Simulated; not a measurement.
**AlH₃ (triplet): correlated methods under varied settings**

Aim: run AlH₃ (triplet) at one geometry under a spread of methods and options, and see what each costs and gives.

Method: the settings change from run to run; program: unnamed code, Gaussian basis.

28 further runs of the same task are left out: 6 for a known fault of the program, 8 that didn't finish, 14 set aside as unsound or not needed.

### Step 1. The system

The geometry is a PBE0/def2-TZVP stationary point (not a proven minimum).

4 atoms, charge 0, spin multiplicity 3.

Atoms are counted from 1 here; the program's logs count them from 0.

Bond lengths: Al1–H2 1.590 Å, Al1–H3 1.843 Å, Al1–H4 1.843 Å, H3–H4 0.841 Å. Angles: H2–Al1–H3 101.8°, H2–Al1–H4 101.8°, H3–Al1–H4 26.4°, Al1–H3–H4 76.8°, Al1–H4–H3 76.8°.

### Step 2. MRCISD+Q(2,7)/6-31G*

in.yaml reads:

```yaml
crystal:
  periodic: [false, false, false]
  atoms:
    - {symbol: Al, position_ang: [0.000000, 0.074413, -0.095633]}
    - {symbol: H, position_ang: [0.000000, -1.372409, -0.753982]}
    - {symbol: H, position_ang: [0.420650, -0.309773, 1.656991]}
    - {symbol: H, position_ang: [-0.420650, -0.309773, 1.656991]}
basis:
  gaussian: {orbitals: "6-31G*"}
magnetization: {spin_polarized: false, initial_magnetization: 2}
correlation: {method: fic_mrcisd_q, electrons: all, active_space: {window: {electrons: 2, orbitals: 7}, states: [{multiplicity: 3, weights: [1, 0.5, 0.5]}], root: 0}}
accuracy: high
scf: {lower_state_search: light}
```

Run with:

```
> dft run in.yaml --threads 1 --pin off --events-out ev --progress --plain --max-ram 2393MiB
```

The program printed:

```text
Functional definition: HF
  name "HF"
  cite "Fock, Z. Phys. 61, 126 (1930) doi:10.1007/BF01340294"
  parent pbe
  exchange = exact_x
  correlation = 0
472 factors; integrals over basis functions are off by at most 3.0e-9 eV
mean field evaluation 1: about -6625.4948 eV, gradient 8.3e0 eV
mean field evaluation 2: about -6625.4973 eV, gradient 8.3e0 eV
mean field evaluation 4: about -6626.3469 eV, gradient 7.0e-1 eV
mean field evaluation 8: about -6626.3584 eV, gradient 2.3e-3 eV
mean field -6626.35836257 eV, -243.5141783176 hartree, gradient 2.0e-8 eV, S^2 2.000000; 0 other end points of the search recorded, 0 dependent functions left out
reference -6626.35836257 eV, -243.5141783176 hartree; 9, 7 occupied and 16, 18 virtual orbitals, 472 factors
state -6626.44782404 eV, -243.5174659659 hartree
state -6623.14376711 eV, -243.3960441131 hartree
state -6621.49789382 eV, -243.3355593855 hartree
contracted CI cycle   1: correlation 0.00000000 eV, 0.0000000000 hartree, residual 1.14e1 eV
contracted CI cycle   2: correlation -1.88485681 eV, -0.0692672103 hartree, residual 2.31e0 eV
contracted CI cycle   3: correlation -1.97789963 eV, -0.0726864707 hartree, residual 6.40e-1 eV
contracted CI cycle   4: correlation -1.98570592 eV, -0.0729733465 hartree, residual 1.65e-1 eV
contracted CI cycle   5: correlation -1.98630521 eV, -0.0729953702 hartree, residual 6.22e-2 eV
contracted CI cycle   6: correlation -1.98638608 eV, -0.0729983421 hartree, residual 2.16e-2 eV
contracted CI cycle   7: correlation -1.98639469 eV, -0.0729986586 hartree, residual 6.53e-3 eV
contracted CI cycle   8: correlation -1.98639542 eV, -0.0729986853 hartree, residual 1.96e-3 eV
contracted CI cycle   9: correlation -1.98639549 eV, -0.0729986877 hartree, residual 5.13e-4 eV
contracted CI cycle  10: correlation -1.98639549 eV, -0.0729986879 hartree, residual 1.28e-4 eV
contracted CI cycle  11: correlation -1.98639549 eV, -0.0729986879 hartree, residual 3.38e-5 eV
contracted CI cycle  12: correlation -1.98639549 eV, -0.0729986879 hartree, residual 9.37e-6 eV
contracted CI cycle  13: correlation -1.98639549 eV, -0.0729986879 hartree, residual 2.37e-6 eV
state -6626.44782404 eV, -243.5174659659 hartree; corrected -6628.53831194 eV, -243.5942899790 hartree
contracted CI cycle   1: correlation 0.00000000 eV, 0.0000000000 hartree, residual 1.15e1 eV
contracted CI cycle   2: correlation -1.96657721 eV, -0.0722703796 hartree, residual 2.49e0 eV
contracted CI cycle   3: correlation -2.08030092 eV, -0.0764496486 hartree, residual 7.59e-1 eV
contracted CI cycle   4: correlation -2.09072221 eV, -0.0768326241 hartree, residual 1.83e-1 eV
contracted CI cycle   5: correlation -2.09147600 eV, -0.0768603252 hartree, residual 7.44e-2 eV
contracted CI cycle   6: correlation -2.09160422 eV, -0.0768650373 hartree, residual 2.94e-2 eV
contracted CI cycle   7: correlation -2.09162121 eV, -0.0768656617 hartree, residual 9.59e-3 eV
contracted CI cycle   8: correlation -2.09162315 eV, -0.0768657331 hartree, residual 3.69e-3 eV
contracted CI cycle   9: correlation -2.09162352 eV, -0.0768657468 hartree, residual 1.69e-3 eV
contracted CI cycle  10: correlation -2.09162359 eV, -0.0768657490 hartree, residual 6.57e-4 eV
contracted CI cycle  11: correlation -2.09162359 eV, -0.0768657493 hartree, residual 2.18e-4 eV
contracted CI cycle  12: correlation -2.09162359 eV, -0.0768657494 hartree, residual 7.14e-5 eV
contracted CI cycle  13: correlation -2.09162359 eV, -0.0768657494 hartree, residual 2.30e-5 eV
contracted CI cycle  14: correlation -2.09162359 eV, -0.0768657494 hartree, residual 8.34e-6 eV
contracted CI cycle  15: correlation -2.09162359 eV, -0.0768657494 hartree, residual 2.87e-6 eV
state -6623.14376711 eV, -243.3960441131 hartree; corrected -6625.36151357 eV, -243.4775447922 hartree
contracted CI cycle   1: correlation 0.00000000 eV, 0.0000000000 hartree, residual 1.14e1 eV
contracted CI cycle   2: correlation -1.96844825 eV, -0.0723391388 hartree, residual 2.52e0 eV
contracted CI cycle   3: correlation -2.08561812 eV, -0.0766450524 hartree, residual 8.35e-1 eV
contracted CI cycle   4: correlation -2.09847140 eV, -0.0771174016 hartree, residual 2.25e-1 eV
contracted CI cycle   5: correlation -2.09961330 eV, -0.0771593655 hartree, residual 8.79e-2 eV
contracted CI cycle   6: correlation -2.09978503 eV, -0.0771656764 hartree, residual 3.36e-2 eV
contracted CI cycle   7: correlation -2.09982119 eV, -0.0771670053 hartree, residual 2.04e-2 eV
contracted CI cycle   8: correlation -2.09984052 eV, -0.0771677158 hartree, residual 1.56e-2 eV
contracted CI cycle   9: correlation -2.09984660 eV, -0.0771679393 hartree, residual 6.36e-3 eV
contracted CI cycle  10: correlation -2.09984749 eV, -0.0771679718 hartree, residual 2.17e-3 eV
contracted CI cycle  11: correlation -2.09984757 eV, -0.0771679748 hartree, residual 5.93e-4 eV
contracted CI cycle  12: correlation -2.09984757 eV, -0.0771679750 hartree, residual 1.70e-4 eV
contracted CI cycle  13: correlation -2.09984758 eV, -0.0771679751 hartree, residual 7.04e-5 eV
contracted CI cycle  14: correlation -2.09984758 eV, -0.0771679751 hartree, residual 2.99e-5 eV
contracted CI cycle  15: correlation -2.09984758 eV, -0.0771679751 hartree, residual 1.02e-5 eV
contracted CI cycle  16: correlation -2.09984758 eV, -0.0771679751 hartree, residual 3.37e-6 eV
state -6621.49789382 eV, -243.3355593855 hartree; corrected -6623.75717924 eV, -243.4185865931 hartree
Total energy: -6628.53831194 eV, -243.5942899790 hartree
```

Wall time 2.8 s (1 thread of Arm Neoverse V2, shared host).

From the report: 24 determinants; active occupations (of the averaged states) 0.96, 0.53, 0.29, 0.22, 0.00, 0.00, 0.00.

### Step 3. BCCD(T) on UHF/6-31G*

in.yaml reads:

```yaml
crystal:
  periodic: [false, false, false]
  atoms:
    - {symbol: Al, position_ang: [0.000000, 0.074413, -0.095633]}
    - {symbol: H, position_ang: [0.000000, -1.372409, -0.753982]}
    - {symbol: H, position_ang: [0.420650, -0.309773, 1.656991]}
    - {symbol: H, position_ang: [-0.420650, -0.309773, 1.656991]}
basis:
  gaussian: {orbitals: "6-31G*"}
magnetization: {spin_polarized: true, initial_magnetization: 2}
correlation: {method: bccd_t, electrons: outside_noble_gas}
output: {forces: true}
```

Launched as before.

The program printed:

```text
Functional definition: HF
  name "HF"
  cite "Fock, Z. Phys. 61, 126 (1930) doi:10.1007/BF01340294"
  parent pbe
  exchange = exact_x
  correlation = 0
261 factors; integrals over basis functions are off by at most 8.8e-4 eV
mean field evaluation 1: about -6625.4830 eV, gradient 6.9e0 eV
mean field evaluation 2: about -6625.4860 eV, gradient 6.9e0 eV
mean field evaluation 4: about -6626.3396 eV, gradient 9.4e-1 eV
mean field evaluation 8: about -6626.3799 eV, gradient 5.0e-2 eV
mean field evaluation 16: about -6626.3657 eV, gradient 4.8e-1 eV
mean field evaluation 32: about -6623.1152 eV, gradient 1.2e0 eV
mean field -6626.37993029 eV, -243.5149709166 hartree, gradient 2.3e-6 eV, S^2 2.002484; 1 other end points of the search recorded, 0 dependent functions left out
determinant -6626.37993029 eV, -243.5149709166 hartree, with singles and doubles -6628.26038945 eV, -243.5840765159 hartree
determinant -6623.17903776 eV, -243.3973402858 hartree, with singles and doubles -6625.07728277 eV, -243.4670995033 hartree
5 core orbitals not correlated: weight in the atoms' cores, before any rotation towards them, 1.000 or more for the frozen orbitals, at most 0.000 for the correlated occupied ones
reference -6626.37993029 eV, -243.5149709166 hartree; 4, 2 occupied and 16, 18 virtual orbitals, 261 factors
second order -1.35419288 eV of doubles, -0.00000000 eV of singles
cycle   1  -1.88014190 eV  change    3.2e-4 eV  update   3.8e-3
cycle   2  -1.87901225 eV  change    1.1e-3 eV  update   9.3e-4
cycle   3  -1.87881980 eV  change    1.9e-4 eV  update   4.2e-4
cycle   4  -1.87885694 eV  change   -3.7e-5 eV  update   1.8e-4
cycle   5  -1.87887987 eV  change   -2.3e-5 eV  update   6.2e-5
cycle   6  -1.87889416 eV  change   -1.4e-5 eV  update   2.3e-5
cycle   7  -1.87890407 eV  change   -9.9e-6 eV  update   7.4e-6
cycle   8  -1.87890601 eV  change   -1.9e-6 eV  update   2.4e-6
cycle   9  -1.87890546 eV  change    5.5e-7 eV  update   8.0e-7
perturbative correction -0.03389817 eV, -0.0012457346 hartree
the calculation of the forces begins
Total energy: -6628.29273392 eV, -243.5852651534 hartree
Atom 0 at     0.000000     0.074413    -0.095633 Å, force    -0.000000     0.221358    -0.278497 eV/Å
Atom 1 at     0.000000    -1.372409    -0.753982 Å, force     0.000000    -0.131502    -0.033960 eV/Å
Atom 2 at     0.420650    -0.309773     1.656991 Å, force    -0.585110    -0.044928     0.156229 eV/Å
Atom 3 at    -0.420650    -0.309773     1.656991 Å, force     0.585110    -0.044928     0.156228 eV/Å
Dipole moment:     0.000000     0.056874     0.270264 e Å
```

Run time: 0.57 s. Hardware: 1 thread of Arm Neoverse V2, shared host.

From the report: ⟨S²⟩ of the determinant 2.002 (pure triplet: 2.00); correlation -1.9128 eV; largest double amplitude 0.05.

### Step 4. CCSDT(Q)/B on ROHF/def2-SVPD

in.yaml: that of step 3 with these lines changed.

```diff
@@ -8,5 +8,6 @@
 basis:
-  gaussian: {orbitals: "6-31G*"}
-magnetization: {spin_polarized: true, initial_magnetization: 2}
-correlation: {method: bccd_t, electrons: outside_noble_gas}
+  gaussian: {orbitals: def2-SVPD}
+magnetization: {spin_polarized: false, initial_magnetization: 2}
+correlation: {method: ccsdt_q_b, electrons: outside_noble_gas, diis_vectors: 12}
+scf: {lower_state_search: off}
 output: {forces: true}
```

The command is unchanged.

The program printed:

```text
Functional definition: HF
  name "HF"
  cite "Fock, Z. Phys. 61, 126 (1930) doi:10.1007/BF01340294"
  parent pbe
  exchange = exact_x
  correlation = 0
these checks for a lower state are left out or cut short: starts, cluster_reference, orbital_swaps, neighbouring_geometries, increment
758 factors; integrals over basis functions are off by at most 1.8e-7 eV
mean field evaluation 1: about -6623.9579 eV, gradient 8.6e0 eV
mean field evaluation 2: about -6623.9589 eV, gradient 8.6e0 eV
mean field evaluation 4: about -6624.9079 eV, gradient 7.5e-1 eV
mean field evaluation 8: about -6624.9215 eV, gradient 4.3e-3 eV
mean field -6624.92148694 eV, -243.4613741119 hartree, gradient 1.9e-6 eV, S^2 2.000000; 0 other end points of the search recorded, 0 dependent functions left out
5 core orbitals not correlated: weight in the atoms' cores, before any rotation towards them, 1.000 or more for the frozen orbitals, at most 0.000 for the correlated occupied ones
reference -6624.92148694 eV, -243.4613741119 hartree; 4, 2 occupied and 39, 41 virtual orbitals, 758 factors
second order -1.96828247 eV of doubles, -0.01753065 eV of singles
cycle   1  -2.41028090 eV  change   -4.2e-1 eV  update   5.8e-2
cycle   2  -2.64731049 eV  change   -2.4e-1 eV  update   2.7e-2
cycle   3  -2.66177011 eV  change   -1.4e-2 eV  update   1.0e-2
cycle   4  -2.66622660 eV  change   -4.5e-3 eV  update   4.9e-3
cycle   5  -2.66536384 eV  change    8.6e-4 eV  update   2.0e-3
cycle   6  -2.66524704 eV  change    1.2e-4 eV  update   8.1e-4
cycle   7  -2.66576302 eV  change   -5.2e-4 eV  update   3.4e-4
cycle   8  -2.66588373 eV  change   -1.2e-4 eV  update   1.4e-4
cycle   9  -2.66581357 eV  change    7.0e-5 eV  update   6.0e-5
cycle  10  -2.66581019 eV  change    3.4e-6 eV  update   2.6e-5
cycle  11  -2.66582466 eV  change   -1.4e-5 eV  update   7.9e-6
cycle  12  -2.66582496 eV  change   -3.0e-7 eV  update   2.9e-6
cycle  13  -2.66582376 eV  change    1.2e-6 eV  update   9.4e-7
cycle  14  -2.66582417 eV  change   -4.2e-7 eV  update   3.6e-7
perturbative correction -0.00101037 eV, -0.0000371305 hartree
the calculation of the forces begins
Total energy: -6627.58832148 eV, -243.5593784738 hartree
Atom 0 at     0.000000     0.074413    -0.095633 Å, force     0.000000     0.018326    -0.096761 eV/Å
Atom 1 at     0.000000    -1.372409    -0.753982 Å, force     0.000000     0.003394     0.002942 eV/Å
Atom 2 at     0.420650    -0.309773     1.656991 Å, force    -0.064632    -0.010860     0.046910 eV/Å
Atom 3 at    -0.420650    -0.309773     1.656991 Å, force     0.064632    -0.010860     0.046910 eV/Å
Dipole moment:     0.000000     0.100305     0.180865 e Å
Checks for a lower state left out: starts, cluster_reference, orbital_swaps, neighbouring_geometries, increment
```

Run time: 69 s. Hardware: 1 thread of Arm Neoverse V2, shared host; peak memory 1.2 GiB.

From the report: correlation -2.6668 eV; T1 0.024; largest double amplitude 0.04.

### Step 5. The runs in one table

| level | correlated | functions | energy (eV) | time |
| --- | --- | --- | --- | --- |
| MRCISD+Q(2,7)/6-31G* (lowest root of an average) | all | 25 | -6628.5383 | 2.8 s |
| BCCD(T) on UHF/6-31G* | outside noble gas | 25 | -6628.2927 | 0.57 s |
| CCSDT(Q)/B on ROHF/def2-SVPD | outside noble gas | 48 | -6627.5883 | 69 s |

### Step 6. Summary of results

| quantity | value |
| --- | --- |
| runs | 3 |
| quickest | BCCD(T) on UHF/6-31G*, 0.57 s |
| slowest | CCSDT(Q)/B on ROHF/def2-SVPD, 69 s |

**Reading.** Total energies in different bases, with other cores or another treatment of relativity can't be set against each other. CCSDT(Q)/B on ROHF/def2-SVPD took 121 times as long as BCCD(T) on UHF/6-31G*; the jobs differ in more than the method.
